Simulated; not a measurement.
System: PtS (P4₂/mmc, No. 131). Method: r²SCAN-D4 (PAW).

Run with plane-wave cutoff 500 eV, 12×12×8 k mesh (along the axes of the cell as run), gaussian smearing 0.02 eV, scalar-relativistic PAW data made under PBE.

Cell (relaxed at this level):

Space group P4₂/mmc (No. 131); a = b = 3.479 Å, c = 6.108 Å, α = β = γ = 90.00°

```
atom  site  symmetry       x       y       z
----  ----  --------  ------  ------  ------
Pt      2c      mmm.  0.0000  0.5000  0.0000
S       2e      -4m2  0.0000  0.0000  0.2500
```

### Question
Predict the band gap.

### Answer

- band gap = 0.82 eV (on the SCF k mesh)

Measured, for comparison: band gap 0.8 eV (room temperature, no zero-point or thermal correction; as tabulated in Setten et al. (2017), arXiv:1709.07349).

Spin–orbit coupling is not included.

Static lattice: no zero-point or thermal effects.

The program is a quantum-chemistry and plane-wave code.
